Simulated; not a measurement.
Data sheet: CdS (DFT)

CdS:
```xyz
2
Lattice="0.0000 2.9122 2.9122 2.9122 0.0000 2.9122 2.9122 2.9122 0.0000" Properties=species:S:1:pos:R:3 pbc="T T T"
S      4.3683     4.3683     4.3683
Cd     0.0000     0.0000     0.0000
```

Space group F-43m (No. 216), zinc blende; conventional cell a = b = c = 5.8244 Å, α = β = γ = 90.00°.

Method: DFT-PBEsol with PAW potentials. The cell and atoms are relaxed at this level. Other levels are named where they apply.

### Cell and energy

```json
{
 "volume_per_atom": "24.70 Å³",
 "density": "4.86 g/cm³",
 "Formation energy from the elements (no fitted shifts)": "-61 kJ/mol-atom"
}
```

### Electronic structure

```json
{
  "band_gap": "1.01 eV (direct)",
  "valence_band_maximum": "at Γ",
  "conduction_band_minimum": "at Γ",
  "electron_effective_mass": "0.11 mₑ (isotropic)",
  "Electron effective mass with spin–orbit coupling": "0.11 mₑ (isotropic)",
  "Hole effective mass, band 1 of 3 at the edge": "0.75 along [100], 3.3 along [110], 1.5 along [111] (mₑ)",
  "Hole effective mass, band 2 of 3 at the edge": "0.75 along [100], 0.75 along [110], 1.5 along [111] (mₑ)",
  "Hole effective mass, band 3 of 3 at the edge": "0.12 along [100], 0.11 along [110], 0.10 along [111] (mₑ)",
  "HSE06 gap on the PBEsol cell": "2.17 eV",
  "Gap with spin–orbit coupling": "1.00 eV"
}
```

### Mechanics

```json
{
 "Bulk modulus (Birch–Murnaghan fit)": "61.4 GPa",
 "Pressure derivative B′": "4.6",
 "Elastic constants (relaxed ions, GPa)": "C11 = 74.4, C12 = 55.0, C44 = 26.3",
 "mechanical_stability": "stable (all eigenvalues of C positive)",
 "hill_bulk_and_shear_moduli": "61.5 and 17.7 GPa",
 "Young's modulus": "48.3 GPa",
 "Poisson's ratio": "0.37",
 "debye_temperature_from_the_elastic_constants": "220 K",
 "Piezoelectric stress constants (proper, relaxed ions, C/m²)": "e14 = e25 = e36 = -0.27"
}
```

### Dielectric response

```json
{
 "Electronic dielectric constant ε∞ (DFPT)": "6.43",
 "Born charges (a third of the trace)": "S -2.17, Cd +2.17 e",
 "Largest static χ(2) component": "40 pm/V"
}
```

Measured values beside these (the calculation is for a static lattice, so differences also hold thermal and zero-point effects unless the basis says static lattice):

| quantity | measured | PBEsol | basis and source |
|---|---|---|---|
| gap (eV) | 2.48 | 1.01 (1.00 with spin–orbit coupling); HSE06 2.17 | 0 K or low temperature; 4 K; as given in arXiv:1206.3780 |
| a (Å) | 5.832 | 5.824 | room temperature; as given in arXiv:1206.3780 |

The PBEsol relaxation kept the symmetry of its start. Signs of piezoelectric constants follow the polarity of the cell as given. The references are the lowest solids computed at this level, not always the standard phases. Scalar-relativistic: spin–orbit coupling is off unless named, which matters more the heavier the elements.

Potentials: the later of the program's two PAW sets.
